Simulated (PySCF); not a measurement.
# One shape, several levels: singlet BPH4

Wanted: a comparison of 4 runs (B2PLYP/STO-6G, M06-2X/STO-6G, wB97X-V/STO-6G, NEVPT2(2,2)/STO-6G) of singlet BPH4. Input form: a Python script.

The results are computed with PySCF 2.14.0.

6 further runs of the same task are left out: 6 set aside as unsound or not needed.

## Step 1: The system as given

The species is BPH4 (6 atoms), meant as a singlet with charge 0. SMILES of the parent species: `[BH2-]P`. The coordinates come from a GFN2-xTB relaxation. That shape belongs to the parent species and isn't relaxed for this state.

Bond lengths: B1–P2 1.844 Å, B1–H3 1.195 Å, B1–H4 1.190 Å, P2–H5 1.440 Å, P2–H6 1.441 Å. Angles: B1–P2–H5 104.9°, B1–P2–H6 105.2°, P2–B1–H3 122.3°, P2–B1–H4 117.6°, H5–P2–H6 84.4°, H3–B1–H4 120.1°.

## Step 2: A single-point energy at B2PLYP/STO-6G (run 1)

Contents of job.py:

```python
from pyscf import gto, dft, mp

system = gto.Mole()
system.atom = '''
B        0.058330      -0.904490      -0.063420
P        0.594500       0.859390      -0.069700
H       -1.074820      -1.226640       0.137320
H        0.887520      -1.733390      -0.266300
H       -0.421990       1.553630      -0.816460
H       -0.043540       1.451500       1.078550
'''
system.basis = 'sto-6g'
system.max_memory = 1860
system.verbose = 4
system.spin = 0
system.charge = 0
system.build()

calc0 = dft.RKS(system, xc='0.53*HF + 0.47*B88, 0.73*LYP')
calc0.grids.level = 5
calc0.conv_tol = 1e-10
calc0.kernel()
if not calc0.converged:
    calc0 = calc0.newton().run(calc0.mo_coeff, calc0.mo_occ)

pt = mp.MP2(calc0, frozen=6).run()
e_tot = calc0.e_tot + 0.27 * pt.e_corr
print('PT2 part  %.8f' % (0.27 * pt.e_corr))
print(f'total energy: {e_tot:.8f} hartree')
```

Command:

```bash
OMP_NUM_THREADS=1 python job.py
```

Standard output:

```text
PySCF version 2.14.0

[INPUT] num. atoms = 6
[INPUT] num. electrons = 24
[INPUT] charge = 0
[INPUT] spin (= nelec alpha-beta = 2S) = 0
[INPUT] symmetry False subgroup None
[INPUT] Mole.unit = angstrom
[INPUT] Symbol           X                Y                Z      unit          X                Y                Z       unit  Magmom
[INPUT]  1 B      0.058330000000  -0.904490000000  -0.063420000000 AA    0.110227724846  -1.709238382408  -0.119846430820 Bohr   0.0
[INPUT]  2 P      0.594500000000   0.859390000000  -0.069700000000 AA    1.123442181054   1.624011734190  -0.131713910882 Bohr   0.0
[INPUT]  3 H     -1.074820000000  -1.226640000000   0.137320000000 AA   -2.031115433205  -2.318013653436   0.259497191425 Bohr   0.0
[INPUT]  4 H      0.887520000000  -1.733390000000  -0.266300000000 AA    1.677169730074  -3.275632367060  -0.503234066972 Bohr   0.0
[INPUT]  5 H     -0.421990000000   1.553630000000  -0.816460000000 AA   -0.797445527305   2.935935198908  -1.542885791662 Bohr   0.0
[INPUT]  6 H     -0.043540000000   1.451500000000   1.078550000000 AA   -0.082278675464   2.742937469806   2.038164111650 Bohr   0.0

nuclear repulsion = 46.1808073952251
number of shells = 12
number of NR pGTOs = 108
number of NR cGTOs = 18
basis = sto-6g
ecp = {}

******** <class 'pyscf.dft.rks.RKS'> ********
method = RKS
initial guess = minao
damping factor = 0
level_shift factor = 0
DIIS = <class 'pyscf.scf.diis.CDIIS'>
diis_start_cycle = 1
diis_space = 8
diis_damp = 0
SCF conv_tol = 1e-10
SCF conv_tol_grad = None
SCF max_cycles = 50
direct_scf = True
direct_scf_tol = 1e-13
XC library pyscf.dft.libxc version 7.0.0
    S. Lehtola, C. Steigemann, M. J.T. Oliveira, and M. A.L. Marques.,  SoftwareX 7, 1–5 (2018)
XC functionals = 0.53*HF + 0.47*B88, 0.73*LYP
    A. D. Becke.,  Phys. Rev. A 38, 3098 (1988)
    C. Lee, W. Yang, and R. G. Parr.,  Phys. Rev. B 37, 785 (1988)
    B. Miehlich, A. Savin, H. Stoll, and H. Preuss.,  Chem. Phys. Lett. 157, 200 (1989)
radial grids:
    Treutler-Ahlrichs [JCP 102, 346 (1995); DOI:10.1063/1.469408] (M4) radial grids

becke partition: Becke, JCP 88, 2547 (1988); DOI:10.1063/1.454033
pruning grids: <function nwchem_prune>
grids dens level: 5
symmetrized grids: False
atomic radii adjust function: <function treutler_atomic_radii_adjust>
small_rho_cutoff = 0
Set gradient conv threshold to 1e-05
Initial guess from minao.
tot grids = 180912
init E= -366.774671857736
  HOMO = -0.209310894177972  LUMO = -0.00494071770519144  gap/eV = 5.56120
cycle= 1 E= -367.012147079032  delta_E= -0.237  |g|= 0.17  |ddm|= 2.61
  HOMO = -0.164232847314119  LUMO = 0.063095313342705  gap/eV = 6.18591
cycle= 2 E= -367.024848974318  delta_E= -0.0127  |g|= 0.0634  |ddm|= 0.401
  HOMO = -0.187965554341538  LUMO = 0.0858988412694721  gap/eV = 7.45223
cycle= 3 E= -367.026431780681  delta_E= -0.00158  |g|= 0.00799  |ddm|= 0.118
  HOMO = -0.185902205265699  LUMO = 0.08571081474807  gap/eV = 7.39097
cycle= 4 E= -367.026473410633  delta_E= -4.16e-05  |g|= 0.000521  |ddm|= 0.0212
  HOMO = -0.185998837147435  LUMO = 0.0857710539397276  gap/eV = 7.39524
cycle= 5 E= -367.026473720051  delta_E= -3.09e-07  |g|= 9.63e-05  |ddm|= 0.00181
  HOMO = -0.186002045711363  LUMO = 0.0857688204948749  gap/eV = 7.39526
cycle= 6 E= -367.026473729789  delta_E= -9.74e-09  |g|= 1.71e-05  |ddm|= 0.000394
  HOMO = -0.185997351255229  LUMO = 0.0857793931614647  gap/eV = 7.39542
cycle= 7 E= -367.026473729946  delta_E= -1.57e-10  |g|= 2.71e-06  |ddm|= 3.6e-05
  HOMO = -0.185998259910266  LUMO = 0.0857785602276383  gap/eV = 7.39542
cycle= 8 E= -367.026473729951  delta_E= -5e-12  |g|= 2.59e-07  |ddm|= 7.74e-06
  HOMO = -0.185998226164708  LUMO = 0.0857785833998962  gap/eV = 7.39542
Extra cycle  E= -367.026473729951  delta_E= 5.68e-14  |g|= 1.12e-07  |ddm|= 1.11e-06
converged SCF energy = -367.026473729951

******** <class 'pyscf.mp.mp2.RMP2'> ********
nocc = 6, nmo = 12
frozen orbitals 6
E(RMP2) = -367.118979211905  E_corr = -0.0925054819539991
E(SCS-RMP2) = -367.132706781185  E_corr = -0.106233051234417
E_corr(same-spin) = -0.00550791589659458
E_corr(oppo-spin) = -0.0869975660574045
PT2 part  -0.02497648
total energy: -367.05145021 hartree
```

Run time: 5.7 s. Hardware: 1 thread of Intel Xeon Platinum 8375C at 2.90GHz (Ice Lake), shared host; peak memory 0.2 GiB.

## Step 3: The energy at M06-2X/STO-6G (run 2)

Contents of geometry.xyz:

```xyz
6

B      0.058330    -0.904490    -0.063420
P      0.594500     0.859390    -0.069700
H     -1.074820    -1.226640     0.137320
H      0.887520    -1.733390    -0.266300
H     -0.421990     1.553630    -0.816460
H     -0.043540     1.451500     1.078550
```

Contents of calc.py:

```python
from pyscf import gto, dft

system = gto.M(
    atom='geometry.xyz',
    verbose=4,
    basis='sto-6g',
    spin=0,
    max_memory=1860,
)

calc0 = dft.RKS(system)
calc0.xc = 'm06-2x'
calc0.conv_tol = 1e-10
calc0.grids.level = 5
calc0.kernel()
if not calc0.converged:
    calc0 = calc0.newton().run(calc0.mo_coeff, calc0.mo_occ)

e_tot = calc0.e_tot
print('E(%s) = %.9f' % ('M06-2X', e_tot))
```

Command:

```bash
OMP_NUM_THREADS=1 python calc.py
```

Standard output:

```text
PySCF version 2.14.0

[INPUT] num. atoms = 6
[INPUT] num. electrons = 24
[INPUT] charge = 0
[INPUT] spin (= nelec alpha-beta = 2S) = 0
[INPUT] symmetry False subgroup None
[INPUT] Mole.unit = angstrom
[INPUT] Symbol           X                Y                Z      unit          X                Y                Z       unit  Magmom
[INPUT]  1 B      0.058330000000  -0.904490000000  -0.063420000000 AA    0.110227724846  -1.709238382408  -0.119846430820 Bohr   0.0
[INPUT]  2 P      0.594500000000   0.859390000000  -0.069700000000 AA    1.123442181054   1.624011734190  -0.131713910882 Bohr   0.0
[INPUT]  3 H     -1.074820000000  -1.226640000000   0.137320000000 AA   -2.031115433205  -2.318013653436   0.259497191425 Bohr   0.0
[INPUT]  4 H      0.887520000000  -1.733390000000  -0.266300000000 AA    1.677169730074  -3.275632367060  -0.503234066972 Bohr   0.0
[INPUT]  5 H     -0.421990000000   1.553630000000  -0.816460000000 AA   -0.797445527305   2.935935198908  -1.542885791662 Bohr   0.0
[INPUT]  6 H     -0.043540000000   1.451500000000   1.078550000000 AA   -0.082278675464   2.742937469806   2.038164111650 Bohr   0.0

nuclear repulsion = 46.1808073952251
number of shells = 12
number of NR pGTOs = 108
number of NR cGTOs = 18
basis = sto-6g
ecp = {}

******** <class 'pyscf.dft.rks.RKS'> ********
method = RKS
initial guess = minao
damping factor = 0
level_shift factor = 0
DIIS = <class 'pyscf.scf.diis.CDIIS'>
diis_start_cycle = 1
diis_space = 8
diis_damp = 0
SCF conv_tol = 1e-10
SCF conv_tol_grad = None
SCF max_cycles = 50
direct_scf = True
direct_scf_tol = 1e-13
XC library pyscf.dft.libxc version 7.0.0
    S. Lehtola, C. Steigemann, M. J.T. Oliveira, and M. A.L. Marques.,  SoftwareX 7, 1–5 (2018)
XC functionals = m06-2x
    Y. Zhao and D. G. Truhlar.,  Theor. Chem. Acc. 120, 215 (2008)
    Y. Zhao and D. G. Truhlar.,  Theor. Chem. Acc. 120, 215 (2008)
radial grids:
    Treutler-Ahlrichs [JCP 102, 346 (1995); DOI:10.1063/1.469408] (M4) radial grids

becke partition: Becke, JCP 88, 2547 (1988); DOI:10.1063/1.454033
pruning grids: <function nwchem_prune>
grids dens level: 5
symmetrized grids: False
atomic radii adjust function: <function treutler_atomic_radii_adjust>
small_rho_cutoff = 0
Set gradient conv threshold to 1e-05
[... 1 set-up line as earlier in the session ...]
tot grids = 180912
init E= -366.990909840318
  HOMO = -0.218112217495717  LUMO = -0.0251817315345225  gap/eV = 5.24991
cycle= 1 E= -367.19713439313  delta_E= -0.206  |g|= 0.166  |ddm|= 2.61
  HOMO = -0.163885790324434  LUMO = 0.0385421639389205  gap/eV = 5.50835
cycle= 2 E= -367.208386296693  delta_E= -0.0113  |g|= 0.0721  |ddm|= 0.409
  HOMO = -0.18802408755192  LUMO = 0.0592132903008064  gap/eV = 6.72767
cycle= 3 E= -367.210436449452  delta_E= -0.00205  |g|= 0.00772  |ddm|= 0.132
  HOMO = -0.185900678290829  LUMO = 0.0581722037451088  gap/eV = 6.64156
cycle= 4 E= -367.210472317275  delta_E= -3.59e-05  |g|= 0.00045  |ddm|= 0.0192
  HOMO = -0.186017344856277  LUMO = 0.0582848160740678  gap/eV = 6.64780
cycle= 5 E= -367.210472549948  delta_E= -2.33e-07  |g|= 0.000125  |ddm|= 0.00149
  HOMO = -0.186022332830592  LUMO = 0.058240003169282  gap/eV = 6.64672
cycle= 6 E= -367.210472562176  delta_E= -1.22e-08  |g|= 3.85e-05  |ddm|= 0.00043
  HOMO = -0.186010369232633  LUMO = 0.0582597422372663  gap/eV = 6.64693
cycle= 7 E= -367.210472563217  delta_E= -1.04e-09  |g|= 4.9e-06  |ddm|= 9.35e-05
  HOMO = -0.186011844593991  LUMO = 0.0582589452027682  gap/eV = 6.64695
cycle= 8 E= -367.210472563248  delta_E= -3.14e-11  |g|= 1.23e-06  |ddm|= 2.12e-05
  HOMO = -0.186011828519959  LUMO = 0.0582589564805776  gap/eV = 6.64695
Extra cycle  E= -367.210472563252  delta_E= -4.55e-12  |g|= 6.53e-07  |ddm|= 7.3e-06
converged SCF energy = -367.210472563252
E(M06-2X) = -367.210472563
```

It took 5.4 s on 1 thread of Intel Xeon Platinum 8375C at 2.90GHz (Ice Lake), shared host; peak memory 0.2 GiB.

Run 3 isn't shown in full; the table further down has it.

## Step 4: The energy at NEVPT2(2,2)/STO-6G (run 4)

Contents of input.py:

```python
import numpy
from pyscf import gto, scf, mp, mcscf, mrpt

mol = gto.M(
    atom='''
B      0.110228    -1.709238    -0.119846
P      1.123442     1.624012    -0.131714
H     -2.031115    -2.318014     0.259497
H      1.677170    -3.275632    -0.503234
H     -0.797446     2.935935    -1.542886
H     -0.082279     2.742937     2.038164
''',
    basis='sto-6g',
    max_memory=1860,
    charge=0,
    unit='bohr',
    verbose=3,
)

mf = scf.RHF(mol)
mf.conv_tol = 1e-10
mf.kernel()
if not mf.converged:
    mf = mf.newton().run(mf.mo_coeff, mf.mo_occ)

pt = mp.MP2(scf.addons.convert_to_uhf(mf)).run()
noons, natorbs = mcscf.addons.make_natural_orbitals(pt)
print('natural occupations', numpy.round(noons[:40], 4))
cas = mcscf.CASSCF(mf, 2, 2)
cas.fix_spin_(ss=0.0)
cas.natorb = True
cas.kernel(natorbs)
e_pt2 = mrpt.NEVPT(cas).kernel()
e_tot = cas.e_tot + e_pt2
print('E(%s) = %.9f' % ('NEVPT2', e_tot))
```

Command:

```bash
OMP_NUM_THREADS=1 python input.py
```

Standard output:

```text
converged SCF energy = -366.440768873517
E(UMP2) = -366.514787606187  E_corr = -0.0740187326701305
E(SCS-UMP2) = -366.52564626447  E_corr = -0.0848773909538161
natural occupations [2.     2.     1.9999 1.9999 1.9999 1.9999 1.9956 1.9895 1.9892 1.9885
 1.9848 1.9821 0.0198 0.0142 0.0118 0.0098 0.0095 0.0055]
CASSCF energy = -366.451042047949
CASCI E = -366.451042047949  E(CI) = -1.30890326443114  S^2 = 0.0000000
Sr    (-1)',   E = -0.00000000003444
Si    (+1)',   E = -0.00000000005866
Sijrs (0)  ,   E = -0.04475099946011
Sijr  (+1) ,   E = -0.00170239048022
Srsi  (-1) ,   E = -0.00226731208487
Srs   (-2) ,   E = -0.00148203729391
Sij   (+2) ,   E = -0.00270411779942
Sir   (0)' ,   E = -0.01592920462662
Nevpt2 Energy = -0.068836061838249
E(NEVPT2) = -366.519878110
```

Run time: 1.3 s. Hardware: 1 thread of Intel Xeon Platinum 8375C at 2.90GHz (Ice Lake), shared host; peak memory 0.12 GiB.

## Step 5: Overview of the runs

```
run               level  frozen core orbitals  nlc grid  energy (Eh)  dipole moment (D) of the reference  HOMO energy (eV)  LUMO energy (eV)  wall time
  1       B2PLYP/STO-6G                     6         –  -367.051450                                0.73             -5.06              2.33      5.7 s
  2       M06-2X/STO-6G                     –         –  -367.210473                                0.79             -5.06              1.59      5.4 s
  3      wB97X-V/STO-6G                     –         1  -367.215905                                0.80             -6.30              3.01       27 s
  4  NEVPT2(2,2)/STO-6G                     –         –  -366.519878                                0.75             -7.01              5.57      1.3 s
```

## Step 6: What came out

| quantity | value |
| --- | --- |
| run 4: total energy | -366.51988 Eh |
| run 4: dipole moment (Hartree–Fock density) | 0.75 D |
| run 4: HOMO energy (Hartree–Fock orbitals) | -7.01 eV |
| run 4: LUMO energy (Hartree–Fock orbitals) | 5.57 eV |
| run 4: HOMO–LUMO gap (Hartree–Fock orbitals) | 12.58 eV |

Over runs 1, 2, 3 the dipole moment (its size) runs from 0.73 D (B2PLYP/STO-6G) to 0.80 D (wB97X-V/STO-6G). A double hybrid's value is that of its SCF part. Over runs 1, 2, 3 the HOMO–LUMO gap runs from 6.65 eV (M06-2X/STO-6G) to 9.32 eV (wB97X-V/STO-6G). Totals of different functionals can't be ranked against each other. In runs 1, 2, 3, 4 the basis is minimal, so the values are rough. All runs together took 39 s, the longest 27 s.
